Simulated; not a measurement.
# BNH+ (quintet): correlated methods under varied settings

Aim: run BNH+ (quintet) at one geometry under a spread of methods and options, and see what each costs and gives.

Method: the settings change from run to run; program: unnamed code, Gaussian basis.

22 further runs of the same task are left out: 1 for a mislabelled method, 7 that didn't finish, 14 set aside as unsound or not needed.

### 1 The geometry

The geometry is a PBE0/def2-TZVP stationary point (not a proven minimum) of the parent state, kept for this charge and spin.

3 atoms, charge 1, spin multiplicity 5.

Atoms are counted from 1 here; the program's logs count them from 0.

Bond lengths: B1–N2 1.465 Å, N2–H3 1.030 Å. Angles: B1–N2–H3 111.7°.

### 2 MRCISD+Q(4,7)/def2-SVP

File in.yaml:

```yaml
crystal:
  periodic: [false, false, false]
  atoms:
    - {symbol: B, position_ang: [0.000000, 0.079752, 0.863775]}
    - {symbol: N, position_ang: [0.000000, -0.117617, -0.587927]}
    - {symbol: H, position_ang: [0.000000, 0.779045, -1.094669]}
basis:
  gaussian: {orbitals: def2-SVP}
total_charge: 1
magnetization: {spin_polarized: false, initial_magnetization: 4}
correlation: {method: fic_mrcisd_q, electrons: outside_noble_gas, active_space: {window: {electrons: 4, orbitals: 7}}}
```

The run is started by

```bash
$ dft run in.yaml --threads 1 --pin off --events-out ev --progress --plain --max-ram 2393MiB
```

Standard output:

```text
Functional definition: HF
  name "HF"
  cite "Fock, Z. Phys. 61, 126 (1930) doi:10.1007/BF01340294"
  parent pbe
  exchange = exact_x
  correlation = 0
341 factors; integrals over basis functions are off by at most 1.0e-3 eV
mean field evaluation 1: about -2150.7771 eV, gradient 1.3e1 eV
mean field evaluation 2: about -2150.7803 eV, gradient 1.3e1 eV
mean field evaluation 4: about -2152.1906 eV, gradient 1.1e0 eV
mean field evaluation 8: about -2152.1999 eV, gradient 3.8e-4 eV
mean field evaluation 16: about -2151.8103 eV, gradient 9.9e-6 eV
mean field evaluation 32: about -2151.8102 eV, gradient 1.7e-2 eV
mean field -2152.19988076 eV, -79.0918868044 hartree, gradient 2.7e-6 eV, S^2 6.000000; 6 other end points of the search recorded, 0 dependent functions left out
reference -2152.19988076 eV, -79.0918868044 hartree; 8, 4 occupied and 25, 29 virtual orbitals, 341 factors
state -2152.33074347 eV, -79.0966959202 hartree
contracted CI cycle   1: correlation 0.00000000 eV, 0.0000000000 hartree, residual 1.83e1 eV
contracted CI cycle   2: correlation -3.51412455 eV, -0.1291416953 hartree, residual 3.09e0 eV
contracted CI cycle   3: correlation -3.64705385 eV, -0.1340267569 hartree, residual 9.29e-1 eV
contracted CI cycle   4: correlation -3.66075035 eV, -0.1345300940 hartree, residual 2.95e-1 eV
contracted CI cycle   5: correlation -3.66225572 eV, -0.1345854155 hartree, residual 1.08e-1 eV
contracted CI cycle   6: correlation -3.66247690 eV, -0.1345935436 hartree, residual 4.24e-2 eV
contracted CI cycle   7: correlation -3.66250744 eV, -0.1345946660 hartree, residual 1.45e-2 eV
contracted CI cycle   8: correlation -3.66251100 eV, -0.1345947966 hartree, residual 5.21e-3 eV
contracted CI cycle   9: correlation -3.66251154 eV, -0.1345948165 hartree, residual 2.39e-3 eV
contracted CI cycle  10: correlation -3.66251165 eV, -0.1345948208 hartree, residual 1.04e-3 eV
state -2152.33074347 eV, -79.0966959202 hartree; corrected -2156.17847759 eV, -79.2380975410 hartree
Total energy: -2156.17847759 eV, -79.2380975410 hartree
```

Wall time 1.7 s (1 thread of AMD EPYC 7B13, shared host).

From the report: 20 determinants; active occupations 1.00, 1.00, 1.00, 1.00, 0.00, 0.00, 0.00.

### 3 CASCI(4,5)/6-31G

File in.yaml:

```yaml
crystal:
  periodic: [false, false, false]
  atoms:
    - {symbol: B, position_ang: [0.000000, 0.079752, 0.863775]}
    - {symbol: N, position_ang: [0.000000, -0.117617, -0.587927]}
    - {symbol: H, position_ang: [0.000000, 0.779045, -1.094669]}
basis:
  gaussian: {orbitals: 6-31G}
total_charge: 1
magnetization: {spin_polarized: false, initial_magnetization: 4}
correlation: {active_space: {window: {electrons: 4, orbitals: 5}, fixed_orbitals: true}}
scf: {lower_state_search: full}
```

Same command.

Standard output:

```text
Functional definition: HF
  name "HF"
  cite "Fock, Z. Phys. 61, 126 (1930) doi:10.1007/BF01340294"
  parent pbe
  exchange = exact_x
  correlation = 0
290 factors; integrals over basis functions are off by at most 2.5e-4 eV
mean field evaluation 1: about -2151.8999 eV, gradient 1.2e1 eV
mean field evaluation 2: about -2151.9057 eV, gradient 1.2e1 eV
mean field evaluation 4: about -2153.2439 eV, gradient 9.0e-1 eV
mean field evaluation 8: about -2153.2501 eV, gradient 3.3e-4 eV
mean field evaluation 16: about -2152.8955 eV, gradient 5.5e-6 eV
mean field evaluation 32: about -2153.2206 eV, gradient 5.0e-1 eV
mean field evaluation 64: about -2106.2097 eV, gradient 1.5e2 eV
mean field evaluation 96: about -2153.2498 eV, gradient 1.3e-1 eV
mean field -2153.25005588 eV, -79.1304800283 hartree, gradient 3.1e-6 eV, S^2 6.000000; 11 other end points of the search recorded, 0 dependent functions left out
reference -2153.25005588 eV, -79.1304800283 hartree; 8, 4 occupied and 12, 16 virtual orbitals, 290 factors
state -2153.25005588 eV, -79.1304800283 hartree
Total energy: -2153.25005588 eV, -79.1304800283 hartree
```

It took 0.29 s on 1 thread of AMD EPYC 7B13, shared host.

From the report: 2 determinants; active occupations 1.00, 1.00, 1.00, 1.00, 0.00. With so small a space the active step adds no correlation: the energy is the mean field's.

### 4 CCSDT(Q) on UHF/cc-pVDZ

File in.yaml:

```yaml
crystal:
  periodic: [false, false, false]
  atoms:
    - {symbol: B, position_ang: [0.000000, 0.079752, 0.863775]}
    - {symbol: N, position_ang: [0.000000, -0.117617, -0.587927]}
    - {symbol: H, position_ang: [0.000000, 0.779045, -1.094669]}
basis:
  gaussian: {orbitals: cc-pVDZ}
total_charge: 1
magnetization: {spin_polarized: true, initial_magnetization: 4}
correlation: {method: ccsdt_q, electrons: valence, diis_vectors: 2}
accuracy: high
scf: {lower_state_search: light}
```

Launched as before.

Standard output:

```text
Functional definition: HF
  name "HF"
  cite "Fock, Z. Phys. 61, 126 (1930) doi:10.1007/BF01340294"
  parent pbe
  exchange = exact_x
  correlation = 0
685 factors; integrals over basis functions are off by at most 3.3e-9 eV
mean field evaluation 1: about -2152.6316 eV, gradient 1.3e1 eV
mean field evaluation 2: about -2152.6341 eV, gradient 1.3e1 eV
mean field evaluation 4: about -2154.1563 eV, gradient 1.9e0 eV
mean field evaluation 8: about -2154.2169 eV, gradient 6.1e-3 eV
mean field evaluation 16: about -2154.1549 eV, gradient 1.9e0 eV
mean field evaluation 32: about -2153.9830 eV, gradient 2.8e0 eV
mean field evaluation 64: about -2153.8753 eV, gradient 1.3e-1 eV
mean field -2154.21693030 eV, -79.1660120079 hartree, gradient 1.0e-8 eV, S^2 6.008139; 6 other end points of the search recorded, 0 dependent functions left out
determinant -2154.21693030 eV, -79.1660120079 hartree, with singles and doubles -2157.97825256 eV, -79.3042380515 hartree
determinant -2153.87483180 eV, -79.1534401198 hartree, with singles and doubles -2157.57248986 eV, -79.2893265471 hartree
determinant -2154.21693030 eV, -79.1660120079 hartree, with singles and doubles -2157.97830372 eV, -79.3042399315 hartree
determinant -2153.87483180 eV, -79.1534401198 hartree, with singles and doubles -2157.57263700 eV, -79.2893319546 hartree
2 core orbitals not correlated: weight in the atoms' cores, before any rotation towards them, 1.000 or more for the frozen orbitals, at most 0.000 for the correlated occupied ones
reference -2154.21693030 eV, -79.1660120079 hartree; 6, 2 occupied and 25, 29 virtual orbitals, 685 factors
second order -3.13715991 eV of doubles, -0.00000000 eV of singles
cycle   1  -3.58564298 eV  change   -4.5e-1 eV  update   4.6e-2
cycle   2  -3.81520149 eV  change   -2.3e-1 eV  update   2.0e-2
cycle   3  -3.84181312 eV  change   -2.7e-2 eV  update   8.4e-3
cycle   4  -3.84645370 eV  change   -4.6e-3 eV  update   3.9e-3
cycle   5  -3.84609370 eV  change    3.6e-4 eV  update   1.9e-3
cycle   6  -3.84479249 eV  change    1.3e-3 eV  update   7.8e-4
cycle   7  -3.84374772 eV  change    1.0e-3 eV  update   4.4e-4
cycle   8  -3.84347387 eV  change    2.7e-4 eV  update   2.3e-4
cycle   9  -3.84339476 eV  change    7.9e-5 eV  update   1.2e-4
cycle  10  -3.84333881 eV  change    5.6e-5 eV  update   7.9e-5
cycle  11  -3.84331768 eV  change    2.1e-5 eV  update   4.4e-5
cycle  12  -3.84330569 eV  change    1.2e-5 eV  update   2.9e-5
cycle  13  -3.84329524 eV  change    1.0e-5 eV  update   1.8e-5
cycle  14  -3.84329482 eV  change    4.2e-7 eV  update   9.8e-6
cycle  15  -3.84329553 eV  change   -7.1e-7 eV  update   6.0e-6
cycle  16  -3.84329708 eV  change   -1.6e-6 eV  update   3.4e-6
cycle  17  -3.84329792 eV  change   -8.4e-7 eV  update   2.2e-6
cycle  18  -3.84329891 eV  change   -9.9e-7 eV  update   1.7e-6
cycle  19  -3.84329934 eV  change   -4.3e-7 eV  update   1.2e-6
cycle  20  -3.84329945 eV  change   -1.1e-7 eV  update   7.9e-7
cycle  21  -3.84329939 eV  change    6.0e-8 eV  update   5.3e-7
cycle  22  -3.84329932 eV  change    6.7e-8 eV  update   3.1e-7
cycle  23  -3.84329922 eV  change    9.7e-8 eV  update   1.9e-7
cycle  24  -3.84329917 eV  change    5.5e-8 eV  update   1.2e-7
cycle  25  -3.84329914 eV  change    2.4e-8 eV  update   7.9e-8
cycle  26  -3.84329914 eV  change   3.6e-10 eV  update   5.8e-8
cycle  27  -3.84329915 eV  change   -8.3e-9 eV  update   4.6e-8
cycle  28  -3.84329915 eV  change    5.3e-9 eV  update   3.3e-8
cycle  29  -3.84329915 eV  change   -3.8e-9 eV  update   2.5e-8
cycle  30  -3.84329915 eV  change  -6.9e-10 eV  update   1.8e-8
cycle  31  -3.84329914 eV  change    1.1e-8 eV  update   1.7e-8
cycle  32  -3.84329914 eV  change    1.8e-9 eV  update   8.4e-9
cycle  33  -3.84329914 eV  change    1.6e-9 eV  update   4.8e-9
cycle  34  -3.84329914 eV  change  -2.4e-10 eV  update   2.1e-9
cycle  35  -3.84329914 eV  change  -2.7e-10 eV  update   1.1e-9
cycle  36  -3.84329914 eV  change  -1.4e-10 eV  update  6.5e-10
perturbative correction -0.00324019 eV, -0.0001190749 hartree
Total energy: -2158.06346963 eV, -79.3073697210 hartree
```

It took 9.5 s on 1 thread of AMD EPYC 7B13, shared host.

From the report: ⟨S²⟩ of the determinant 6.008 (pure quintet: 6.00); correlation -3.8465 eV; T1 0.012; largest double amplitude 0.03.

### 5 CASSCF(4,7)/def2-SVP

File in.yaml:

```yaml
crystal:
  periodic: [false, false, false]
  atoms:
    - {symbol: B, position_ang: [0.000000, 0.079752, 0.863775]}
    - {symbol: N, position_ang: [0.000000, -0.117617, -0.587927]}
    - {symbol: H, position_ang: [0.000000, 0.779045, -1.094669]}
basis:
  gaussian: {orbitals: def2-SVP}
total_charge: 1
magnetization: {spin_polarized: false, initial_magnetization: 4}
correlation: {active_space: {window: {electrons: 4, orbitals: 7}}}
accuracy: high
scf: {lower_state_search: full}
output: {forces: true}
```

Launched as before.

Standard output:

```text
Functional definition: HF
  name "HF"
  cite "Fock, Z. Phys. 61, 126 (1930) doi:10.1007/BF01340294"
  parent pbe
  exchange = exact_x
  correlation = 0
711 factors; integrals over basis functions are off by at most 3.4e-9 eV
mean field evaluation 1: about -2150.7771 eV, gradient 1.3e1 eV
mean field evaluation 2: about -2150.7803 eV, gradient 1.3e1 eV
mean field evaluation 4: about -2152.1907 eV, gradient 1.1e0 eV
mean field evaluation 8: about -2152.1999 eV, gradient 3.8e-4 eV
mean field evaluation 16: about -2151.8099 eV, gradient 1.4e-2 eV
mean field evaluation 32: about -2151.8019 eV, gradient 1.4e0 eV
mean field evaluation 64: about -2120.8155 eV, gradient 8.9e1 eV
mean field evaluation 96: about -2152.1948 eV, gradient 2.1e-1 eV
mean field evaluation 128: about -2152.1999 eV, gradient 1.0e-6 eV
mean field -2152.19992429 eV, -79.0918884041 hartree, gradient 1.1e-8 eV, S^2 6.000000; 11 other end points of the search recorded, 0 dependent functions left out
reference -2152.19992429 eV, -79.0918884041 hartree; 8, 4 occupied and 25, 29 virtual orbitals, 711 factors
state -2152.33078696 eV, -79.0966975187 hartree
the calculation of the forces begins
Total energy: -2152.33078696 eV, -79.0966975187 hartree
Atom 0 at     0.000000     0.079752     0.863775 Å, force    -0.000000    -0.969260     3.628811 eV/Å
Atom 1 at     0.000000    -0.117617    -0.587927 Å, force     0.000000     1.880084    -1.775562 eV/Å
Atom 2 at     0.000000     0.779045    -1.094669 Å, force    -0.000000    -0.910824    -1.853249 eV/Å
Dipole moment:    -0.000000     0.193927    -0.282888 e Å
```

It took 1.7 s on 1 thread of AMD EPYC 7B13, shared host.

From the report: 35 determinants; active occupations 1.00, 1.00, 1.00, 1.00, 0.00, 0.00, 0.00.

### 6 CCSD(T) on UHF/def2-SVP

File in.yaml:

```yaml
crystal:
  periodic: [false, false, false]
  atoms:
    - {symbol: B, position_ang: [0.000000, 0.079752, 0.863775]}
    - {symbol: N, position_ang: [0.000000, -0.117617, -0.587927]}
    - {symbol: H, position_ang: [0.000000, 0.779045, -1.094669]}
basis:
  gaussian: {orbitals: def2-SVP}
total_charge: 1
magnetization: {spin_polarized: true, initial_magnetization: 4}
correlation: {method: ccsd_t, electrons: outside_noble_gas}
```

Launched as before.

Standard output:

```text
Functional definition: HF
  name "HF"
  cite "Fock, Z. Phys. 61, 126 (1930) doi:10.1007/BF01340294"
  parent pbe
  exchange = exact_x
  correlation = 0
341 factors; integrals over basis functions are off by at most 1.0e-3 eV
mean field evaluation 1: about -2150.7796 eV, gradient 1.3e1 eV
mean field evaluation 2: about -2150.7845 eV, gradient 1.3e1 eV
mean field evaluation 4: about -2152.2714 eV, gradient 1.8e0 eV
mean field evaluation 8: about -2152.3242 eV, gradient 4.4e-3 eV
mean field evaluation 16: about -2152.3176 eV, gradient 2.5e-1 eV
mean field evaluation 32: about -2152.0972 eV, gradient 3.0e0 eV
mean field evaluation 64: about -2151.9896 eV, gradient 1.2e-1 eV
mean field -2152.32416210 eV, -79.0964540595 hartree, gradient 3.5e-6 eV, S^2 6.008391; 6 other end points of the search recorded, 0 dependent functions left out
determinant -2152.32416210 eV, -79.0964540595 hartree, with singles and doubles -2156.09400189 eV, -79.2349931165 hartree
determinant -2151.98976051 eV, -79.0841650278 hartree, with singles and doubles -2155.69873638 eV, -79.2204673767 hartree
determinant -2152.32416210 eV, -79.0964540595 hartree, with singles and doubles -2156.09407438 eV, -79.2349957805 hartree
determinant -2151.98976051 eV, -79.0841650278 hartree, with singles and doubles -2155.69889612 eV, -79.2204732472 hartree
2 core orbitals not correlated: weight in the atoms' cores, before any rotation towards them, 1.000 or more for the frozen orbitals, at most 0.000 for the correlated occupied ones
reference -2152.32416210 eV, -79.0964540595 hartree; 6, 2 occupied and 25, 29 virtual orbitals, 341 factors
second order -3.16401116 eV of doubles, -0.00000000 eV of singles
cycle   1  -3.76991210 eV  change    1.8e-7 eV  update   3.6e-6
perturbative correction -0.06811353 eV, -0.0025031262 hartree
Total energy: -2156.16218774 eV, -79.2374989001 hartree
```

It took 1.3 s on 1 thread of AMD EPYC 7B13, shared host.

From the report: ⟨S²⟩ of the determinant 6.008 (pure quintet: 6.00); correlation -3.8380 eV; T1 0.011; largest double amplitude 0.03.

### 7 The runs in one table

Where basis and cores are those of an earlier UCCSDT(Q)/cc-pVDZ run (-2158.0635 eV), and the state is the same kind, the miss against it is given.

```csv
level,correlated,functions,energy (eV),from UCCSDT(Q) (meV),time
"MRCISD+Q(4,7)/def2-SVP",outside noble gas,33,-2156.1785,,1.7 s
"CASCI(4,5)/6-31G",,20,-2153.2501,,0.29 s
CCSDT(Q) on UHF/cc-pVDZ,valence,33,-2158.0635,0.0,9.5 s
"CASSCF(4,7)/def2-SVP",,33,-2152.3308,,1.7 s
CCSD(T) on UHF/def2-SVP,outside noble gas,33,-2156.1622,,1.3 s
```

### 8 Results

| quantity | value |
| --- | --- |
| runs | 5 |
| quickest | CASCI(4,5)/6-31G, 0.29 s |
| slowest | CCSDT(Q) on UHF/cc-pVDZ, 9.5 s |

In words: Total energies in different bases, with other cores or another treatment of relativity can't be set against each other. CCSDT(Q) on UHF/cc-pVDZ took 33 times as long as CASCI(4,5)/6-31G; the jobs differ in more than the method.
